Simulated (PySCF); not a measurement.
**Silicon difluoride (SiF₂): NMR shifts and electronic excitations at several levels of theory**

Aim: compute the NMR shifts and electronic excitations of Silicon difluoride (SiF₂) (`F[Si]F`) at several levels, and see how far they spread and what each costs.

The runs use PySCF 2.14.0, with density-fitted response routines of our own; the level of theory stands in each step. All values are computed, except where a source is named. Atoms are numbered from 0 throughout.

**Measured values to compare with.**

From NIST CCCBDB Release 22 (SRD 101), experimental dipoles, for the gas: dipole moment 1.23 D.

The results are compared with them further down.

## (1) Starting geometry

3 atoms, charge 0, multiplicity 1; geometry from: GFN2-xTB. The atoms were then displaced at random by about 0.01 Å, so the start is not that level's minimum.

Bonds of the start (Å): F0–Si1 1.61, Si1–F2 1.60.

## (2) Optimising the geometry at PBE0-D3(BJ)/def2-TZVP

The job: settings as JSON, then the geometry in Å.

```
{"job": {"xc": "PBE0", "basis": "def2-TZVP", "d3": "d3bj", "grid": 2, "shake": 0.01, "kind": "geom"}, "charge": 0, "multiplicity": 1}
F     -1.143750    -0.400140     0.002440
Si    -0.002730     0.739290    -0.015000
F      1.152500    -0.374090    -0.006620
```

Started as:

```console
$ OMP_NUM_THREADS=1 python probes_run.py task.json out
```

This one command runs all jobs of the session in turn.

Standard output:

```text
step   0  E = -489.05706323  max force = 0.022436
step   1  E = -489.06090869  max force = 0.003149
step   2  E = -489.06104807  max force = 0.000602
step   3  E = -489.06104921  max force = 0.000215
optimisation converged
```

Wall time 12 s (1 thread of Arm Neoverse N1, shared host); peak memory 0.37 GiB.

The steps of the relaxation:

```
step  energy from step 0 (eV)  largest force component (eV/Å)
   0                   0.0000                          1.1537
   1                  -0.1046                          0.1619
   2                  -0.1084                          0.0310
   3                  -0.1085                          0.0111
```

Close pairs (by a distance rule), those that changed most:

```
  bond  before (Å)  after (Å)  change (Å)
F0–Si1       1.613      1.602      -0.011
Si1–F2       1.604      1.601      -0.003
```

The final coordinates are the input of the step that follows.

| at the end point | value |
| --- | --- |
| point group (found at 0.08 Å tolerance) | C2v |
| rotational constants (GHz, main isotopes) | 30.011, 8.757, 6.779 |
| dipole moment (D) | 1.08 |

## (3) Nuclear shieldings: PBE0/pcSseg-2

The job: settings as JSON, then the geometry in Å.

```
{"job": {"kind": "nmr", "xc": "PBE0", "basis": "pcSseg-2"}, "charge": 0, "multiplicity": 1}
F     -1.226336    -0.292661     0.211373
Si    -0.004157     0.577942    -0.348318
F      1.236600    -0.320352     0.117242
```

With the program's defaults for keys left out, this is: GIAO PBE0/pcSseg-2 NMR shielding, non-relativistic, gas phase.

Standard output:

```text
coarse grid: 3800 points
cycle   1  E = -488.9707724633  dE =  1.759e-01  |g| = 7.635e-01  |ddm| = 1.374e+00
cycle   2  E = -488.7899186737  dE =  1.809e-01  |g| = 1.342e+00  |ddm| = 8.671e-01
cycle   3  E = -489.0642979574  dE = -2.744e-01  |g| = 2.204e-02  |ddm| = 5.266e-01
cycle   4  E = -489.0643637911  dE = -6.583e-05  |g| = 9.538e-03  |ddm| = 2.744e-02
cycle   5  E = -489.0643737120  dE = -9.921e-06  |g| = 6.791e-04  |ddm| = 4.998e-03
final grid: 35136 points
cycle   6  E = -489.0645353860  dE = -2.744e-05  |g| = 1.837e-03  |ddm| = 9.286e-03
cycle   7  E = -489.0645352420  dE =  1.440e-07  |g| = 1.751e-03  |ddm| = 1.022e-03
cycle   8  E = -489.0645356096  dE = -3.676e-07  |g| = 5.965e-04  |ddm| = 7.900e-04
cycle   9  E = -489.0645356597  dE = -5.006e-08  |g| = 5.918e-05  |ddm| = 2.353e-04
cycle  10  E = -489.0645356598  dE = -9.720e-11  |g| = 4.595e-05  |ddm| = 3.498e-05
cycle  11  E = -489.0645356601  dE = -3.009e-10  |g| = 2.360e-06  |ddm| = 1.651e-05
converged SCF energy = -489.0645356601

GIAO shielding tensors (ppm)
atom      isotropic    diamagn.    paramagn.     s11        s22        s33       span
  0 F      145.328     470.557    -325.229   -130.778    184.650    382.113    512.891
  1 Si     336.110     873.784    -537.674    161.525    319.495    527.309    365.784
  2 F      145.433     470.546    -325.113   -130.529    184.790    382.039    512.568
```

Wall time 7.5 s (1 thread of Arm Neoverse N1, shared host); peak memory 0.49 GiB.

Shifts follow as δ = σ(reference) − σ, with reference shieldings (ppm) from runs at the same level and on the same kind of geometry: 29Si TMS 342.2, 19F CFCl3 174.3. The references are single molecules in the gas phase, so shifts against H2O, NH3, PH3, H3PO4 or CFCl3 are not on the usual liquid scales and can be off by tens of ppm. Atoms listed in one row are averaged.

```csv
atoms,environment,σ (ppm),δ (ppm)
"F0, F2",fluorine bonded to Si,145.4,28.9
Si1,silicon bonded to 2 F,336.1,6.1
```

The run also stored atomic charges by several schemes (e):

```
 atoms  Mulliken    IAO  Hirshfeld  ESP fit
F0, F2     -0.38  -0.52      -0.21    -0.14
   Si1      0.75   1.04       0.42     0.28
```

Mayer bond orders: F0–Si1 0.91, Si1–F2 0.91.

The fields below are evaluated on a grid from the run's orbitals.

Frontier orbitals at PBE0/pcSseg-2, with the share of their density that lies nearest to each atom:

| orbital | energy (eV) | lies on |
| --- | --- | --- |
| HOMO | -8.35 | Si1 77 %; F0, F2 about 11 % each |
| LUMO | -2.18 | Si1 77 %; F0, F2 about 11 % each |

ELF in a plane through or near 3 of the atoms.

Ten even steps from '0' (0.00) to '9' (1.00):
```
0000000000000000000000000000
0000000000000000000000000000
0000000000000000000000000000
0000000000000000000000000000
0000000000000000010000000000
0000001234431001344321000000
0000013467752002577643100000
0000025688874004788865200000
0000147883586126835887410000
0000147884586116854887410000
0000136788872112688876310000
0000024566632772366654200000
0000000011213773121100000000
0000000012552221552000000000
0000000025898779985200000000
0000000158999999998510000000
0000000148999999998410000000
0000000026899999986200000000
0000000000246776420000000000
0000000000001111000000000000
```
The map spans 7.7 Å across and 6.6 Å up, centred on the molecule. Atoms in the plane (x, y in Å): F0 (1.2, 0.3), Si1 (0.0, -0.7), F2 (-1.2, 0.3).

On the surface of density 0.002 e/bohr³ the electrostatic potential runs, from the 1st to the 99th percentile, from -0.77 V near F0 to 2.24 V near Si1.

## (4) Excited states and response: PBE0/aug-cc-pVTZ

The job: settings as JSON, then the geometry in Å.

```
{"job": {"kind": "uv", "xc": "PBE0", "basis": "aug-cc-pVTZ", "ip": false, "dynamic": true}, "charge": 0, "multiplicity": 1}
F     -1.226336    -0.292661     0.211373
Si    -0.004157     0.577942    -0.348318
F      1.236600    -0.320352     0.117242
```

Method: TDDFT PBE0/aug-cc-pVTZ, vertical, gas phase, core orbitals frozen in the response.

Standard output:

```text
coarse grid: 3800 points
cycle   1  E = -488.9542354992  dE =  1.838e-01  |g| = 7.533e-01  |ddm| = 2.608e+00
cycle   2  E = -488.7685152440  dE =  1.857e-01  |g| = 1.354e+00  |ddm| = 1.967e+00
cycle   3  E = -489.0464611604  dE = -2.779e-01  |g| = 2.080e-02  |ddm| = 1.194e+00
cycle   4  E = -489.0465289191  dE = -6.776e-05  |g| = 9.315e-03  |ddm| = 4.742e-02
cycle   5  E = -489.0465406677  dE = -1.175e-05  |g| = 7.720e-04  |ddm| = 8.695e-03
cycle   6  E = -489.0465407735  dE = -1.058e-07  |g| = 6.906e-04  |ddm| = 1.833e-03
final grid: 35136 points
cycle   7  E = -489.0515172645  dE = -2.725e-05  |g| = 2.265e-03  |ddm| = 3.357e-02
cycle   8  E = -489.0515164018  dE =  8.626e-07  |g| = 3.290e-03  |ddm| = 5.117e-03
cycle   9  E = -489.0515179128  dE = -1.511e-06  |g| = 2.227e-04  |ddm| = 3.125e-03
cycle  10  E = -489.0515179181  dE = -5.315e-09  |g| = 1.152e-04  |ddm| = 2.669e-04
cycle  11  E = -489.0515179199  dE = -1.832e-09  |g| = 2.082e-05  |ddm| = 1.179e-04
cycle  12  E = -489.0515179200  dE = -5.787e-11  |g| = 2.252e-06  |ddm| = 2.038e-05
converged SCF energy = -489.0515179200

Static polarisability (au): isotropic 29.027, principal 27.508 29.534 30.038

Singlet excitations
state   eV       nm        f      main configurations
  1   5.4506    227.5   0.18231   H->L 0.98
  2   7.4111    167.3   0.26519   H->L+1 0.97
  3   7.6307    162.5   0.24342   H->L+2 0.95
  4   8.0828    153.4   0.00000   H-1->L 0.99
  5   8.1791    151.6   0.02334   H->L+3 0.96
  6   8.5246    145.4   0.01762   H->L+4 0.98
  7   9.0147    137.5   0.01546   H-2->L 0.76, H->L+5 0.21
  8   9.3521    132.6   0.00969   H->L+6 0.95
  9   9.4502    131.2   0.01366   H-4->L 0.98
 10   9.5343    130.0   0.12865   H->L+5 0.76, H-2->L 0.17

Triplet excitations (Tamm-Dancoff, eV): 3.0054 5.6933 6.5706 7.6586
```

Wall time 10 s (1 thread of Arm Neoverse N1, shared host); peak memory 0.44 GiB.

The orbitals next to the gap, with their largest atomic shares:

```csv
orbital,eV,atoms
HOMO−3,-13.40,"F2 44 %, F0 44 %, Si1 12 %"
HOMO−2,-12.61,"F0 46 %, F2 45 %, Si1 9 %"
HOMO−1,-12.16,"F0 46 %, F2 46 %, Si1 8 %"
HOMO,-8.37,"Si1 70 %, F0 15 %, F2 15 %"
LUMO,-2.25,"Si1 77 %, F2 12 %, F0 12 %"
LUMO+1,-0.09,"Si1 83 %, F2 8 %, F0 8 %"
LUMO+2,0.25,"Si1 85 %, F2 8 %, F0 8 %"
```

With each of the 10 states as a Gaussian band of 0.4 eV half-width at 1/e, the curve within the window shown has maxima at 227 nm (ε 7,400), 165 nm (ε 19,000), 130 nm (ε 6,200) L/(mol cm). Beyond the last state computed it falls off for lack of states. The curve at chosen wavelengths:

| nm | ε (L/mol/cm) |
| --- | --- |
| 126 | 3289 |
| 131 | 6132 |
| 136 | 2926 |
| 141 | 1262 |
| 147 | 1589 |
| 152 | 3385 |
| 157 | 9539 |
| 162 | 17522 |
| 167 | 18244 |
| 172 | 11424 |
| 178 | 3659 |
| 183 | 937 |
| 188 | 176 |
| 193 | 45 |
| 198 | 126 |
| 203 | 507 |
| 209 | 1753 |
| 214 | 3568 |
| 219 | 5620 |
| 224 | 7074 |
| 229 | 7315 |
| 234 | 6367 |
| 240 | 4425 |
| 245 | 2832 |
| 250 | 1619 |
| 255 | 839 |

Leading natural transition orbitals of singlet state 2: the hole lies on Si1 75 %; F0, F2 about 13 % each; the particle on Si1 45 %; F0, F2 about 27 % each.

Leading natural transition orbitals of singlet state 1: the hole lies on Si1 66 %; F0, F2 about 17 % each; the particle on Si1 74 %; F0, F2 about 13 % each.

Further results of this job:

```csv
property,computed,measured
dipole moment (D),1.11,1.23
polarisability (Å³),4.30,–
HOMO–LUMO gap (eV),6.12,–
−ε(HOMO) (eV),8.37,–
C6 with itself (au),281,–
```

Measured: gas; NIST CCCBDB Release 22 (SRD 101), experimental dipoles.

## (5) TDDFT and polarisability: CAM-B3LYP/aug-cc-pVTZ

The job: settings as JSON, then the geometry in Å.

```
{"job": {"kind": "uv", "xc": "CAM-B3LYP", "basis": "aug-cc-pVTZ", "ip": false, "dynamic": false}, "charge": 0, "multiplicity": 1}
F     -1.226336    -0.292661     0.211373
Si    -0.004157     0.577942    -0.348318
F      1.236600    -0.320352     0.117242
```

Level: TDDFT CAM-B3LYP/aug-cc-pVTZ, vertical, gas phase, core orbitals frozen in the response.

Standard output:

```text
coarse grid: 3800 points
cycle   1  E = -489.2345231421  dE =  1.324e-01  |g| = 7.875e-01  |ddm| = 2.547e+00
cycle   2  E = -489.1378709701  dE =  9.665e-02  |g| = 1.191e+00  |ddm| = 1.817e+00
cycle   3  E = -489.3355054663  dE = -1.976e-01  |g| = 2.721e-02  |ddm| = 9.920e-01
cycle   4  E = -489.3356720710  dE = -1.666e-04  |g| = 9.176e-03  |ddm| = 5.298e-02
cycle   5  E = -489.3356882575  dE = -1.619e-05  |g| = 1.271e-03  |ddm| = 1.488e-02
cycle   6  E = -489.3356888628  dE = -6.053e-07  |g| = 4.691e-04  |ddm| = 4.013e-03
final grid: 35136 points
cycle   7  E = -489.3348266470  dE = -2.066e-05  |g| = 1.681e-03  |ddm| = 1.750e-02
cycle   8  E = -489.3348265521  dE =  9.490e-08  |g| = 1.819e-03  |ddm| = 3.022e-03
cycle   9  E = -489.3348269697  dE = -4.177e-07  |g| = 2.557e-04  |ddm| = 1.772e-03
cycle  10  E = -489.3348269784  dE = -8.636e-09  |g| = 4.524e-05  |ddm| = 2.703e-04
cycle  11  E = -489.3348269786  dE = -1.987e-10  |g| = 2.602e-05  |ddm| = 6.400e-05
converged SCF energy = -489.3348269786

Static polarisability (au): isotropic 28.857, principal 27.358 29.302 29.911

Singlet excitations
state   eV       nm        f      main configurations
  1   5.5072    225.1   0.18559   H->L 0.98
  2   7.4804    165.7   0.28123   H->L+1 0.94
  3   7.7363    160.3   0.26847   H->L+2 0.92
  4   8.2720    149.9   0.01812   H->L+3 0.99
  5   8.3368    148.7   0.00000   H-1->L 0.96
  6   8.7083    142.4   0.02105   H->L+4 0.96
  7   9.2786    133.6   0.01341   H-2->L 0.72, H->L+5 0.19
  8   9.5675    129.6   0.00480   H->L+6 0.90
  9   9.7391    127.3   0.01587   H-4->L 0.95
 10   9.7411    127.3   0.11809   H->L+5 0.75, H-2->L 0.18

Triplet excitations (Tamm-Dancoff, eV): 3.1692 5.8648 6.7527 7.8112
```

Run time: 8.4 s. Hardware: 1 thread of Arm Neoverse N1, shared host; peak memory 0.46 GiB.

In short: HOMO -9.76 eV, LUMO -1.20 eV; lowest singlet 5.51 eV.

## (6) Ultraviolet spectrum: wB97X-D/aug-cc-pVTZ

The job: settings as JSON, then the geometry in Å.

```
{"job": {"kind": "uv", "xc": "wB97X-D", "basis": "aug-cc-pVTZ", "ip": true, "dynamic": false}, "charge": 0, "multiplicity": 1}
F     -1.226336    -0.292661     0.211373
Si    -0.004157     0.577942    -0.348318
F      1.236600    -0.320352     0.117242
```

With the program's defaults for keys left out, this is: TDDFT wB97X-D/aug-cc-pVTZ, vertical, gas phase, core orbitals frozen in the response.

Standard output:

```text
coarse grid: 3800 points
cycle   1  E = -489.1910303520  dE =  1.076e-01  |g| = 7.777e-01  |ddm| = 2.599e+00
cycle   2  E = -489.1400007574  dE =  5.103e-02  |g| = 1.056e+00  |ddm| = 1.722e+00
cycle   3  E = -489.2923326214  dE = -1.523e-01  |g| = 2.742e-02  |ddm| = 8.879e-01
cycle   4  E = -489.2925598105  dE = -2.272e-04  |g| = 9.011e-03  |ddm| = 5.896e-02
cycle   5  E = -489.2925827391  dE = -2.293e-05  |g| = 2.186e-03  |ddm| = 2.126e-02
cycle   6  E = -489.2925846791  dE = -1.940e-06  |g| = 5.554e-04  |ddm| = 8.699e-03
final grid: 35136 points
cycle   7  E = -489.3013659965  dE = -3.513e-05  |g| = 9.020e-03  |ddm| = 4.040e-02
cycle   8  E = -489.3013622354  dE =  3.761e-06  |g| = 1.057e-02  |ddm| = 1.791e-02
cycle   9  E = -489.3013762351  dE = -1.400e-05  |g| = 4.495e-04  |ddm| = 9.503e-03
cycle  10  E = -489.3013762604  dE = -2.531e-08  |g| = 7.576e-05  |ddm| = 5.614e-04
cycle  11  E = -489.3013762624  dE = -1.985e-09  |g| = 2.062e-05  |ddm| = 1.767e-04
cycle  12  E = -489.3013762625  dE = -9.470e-11  |g| = 1.500e-05  |ddm| = 4.106e-05
converged SCF energy = -489.3013762625

Static polarisability (au): isotropic 29.143, principal 27.495 29.841 30.092

Singlet excitations
state   eV       nm        f      main configurations
  1   5.4571    227.2   0.18674   H->L 0.98
  2   7.5024    165.3   0.28273   H->L+1 0.89, H->L+5 0.08
  3   7.7672    159.6   0.28019   H->L+2 0.87, H->L+6 0.11
  4   8.2522    150.2   0.00000   H-1->L 0.97
  5   8.3062    149.3   0.00246   H->L+3 0.97
  6   8.6505    143.3   0.01912   H->L+4 0.95
  7   9.1930    134.9   0.01629   H-2->L 0.73, H->L+5 0.16
  8   9.6087    129.0   0.00570   H->L+6 0.81, H->L+2 0.10
  9   9.6359    128.7   0.01622   H-4->L 0.95
 10   9.6934    127.9   0.13257   H->L+5 0.73, H-2->L 0.18

Triplet excitations (Tamm-Dancoff, eV): 3.2203 5.9840 6.9605 7.8096
Vertical ionisation energy (delta-SCF) = 11.0909 eV
Vertical electron affinity (delta-SCF) = 0.2150 eV
```

Wall time 20 s (1 thread of Arm Neoverse N1, shared host); peak memory 0.46 GiB.

Key values: HOMO -10.26 eV, LUMO -0.49 eV; lowest singlet 5.46 eV.

## (7) Side by side: electronic excitations

Excitations and ground-state properties, with basis size and wall time:

| run | lowest singlet (eV) | brightest (eV) | f | gap (eV) | α (Å³) | μ (D) | functions | time |
| --- | --- | --- | --- | --- | --- | --- | --- | --- |
| PBE0/aug-cc-pVTZ | 5.45 | 7.41 | 0.265 | 6.12 | 4.30 | 1.11 | 142 | 10 s |
| CAM-B3LYP/aug-cc-pVTZ | 5.51 | 7.48 | 0.281 | 8.57 | 4.28 | 1.21 | 142 | 8.4 s |
| wB97X-D/aug-cc-pVTZ | 5.46 | 7.50 | 0.283 | 9.77 | 4.32 | 1.09 | 142 | 20 s |

Measured dipole: 1.23 D (gas; NIST CCCBDB Release 22 (SRD 101), experimental dipoles).

## (8) Results

| quantity | value |
| --- | --- |
| point group | C2v |
| rotational constants (main isotopes) | 30.01, 8.76, 6.78 GHz |
| 19F shifts against CFCl3 (PBE0/pcSseg-2, means over atoms taken as alike) | 28.9 ppm |
| 29Si shifts against TMS (PBE0/pcSseg-2) | 6.1 ppm |
| surface potential, 1st and 99th percentile | -0.77 V and 2.24 V |
| lowest singlet (PBE0/aug-cc-pVTZ) | 5.45 eV (227 nm), f = 0.182 |
| brightest single state of those computed | state 2, 7.41 eV, f = 0.265 |
| lowest triplet | 3.01 eV |
| range of the lowest singlet | 5.45 to 5.51 eV |

**Reading.** Single values in the summary come from the first run of each kind that ended normally (PBE0/pcSseg-2; PBE0/aug-cc-pVTZ), which need not be the best level. Relaxing lowered the energy by 0.108 eV in 3 steps; the close pair that moved most is F0–Si1, from 1.613 to 1.602 Å. No frequency check was run at this level, so the end point may be a saddle. At PBE0/pcSseg-2: The largest span, 513 ppm, is at F0, F2, where the paramagnetic term is -325 ppm. By nearest atom (PBE0/pcSseg-2), the HOMO sits on Si1 77 %; F0, F2 about 11 % each and the LUMO on Si1 77 %; F0, F2 about 11 % each. The first singlet state (HOMO→LUMO 0.98) lies at 5.45 eV and is bright; of the 10 states computed, the strongest absorption comes from state 2 at 7.41 eV (the last state computed is bright too, and its partners may lie past the list). The lowest triplet lies 2.45 eV below the lowest singlet (triplets in Tamm-Dancoff, singlets in full TDDFT). The dipole moment, 1.11 D, compares with 1.23 D measured. The lowest singlet runs from 5.45 eV (PBE0/aug-cc-pVTZ) to 5.51 eV (CAM-B3LYP/aug-cc-pVTZ), while the orbital gap spans 6.12 to 9.77 eV: the excitation energy moves far less from run to run than the orbital gap does. The lowest state need not be the same one in every run. For the measured dipole, CAM-B3LYP/aug-cc-pVTZ misses least (0.02 D, 8.4 s) and wB97X-D/aug-cc-pVTZ most (0.14 D, 20 s). One molecule ranks no method: errors cancel, and vibration and temperature are missing from all runs.
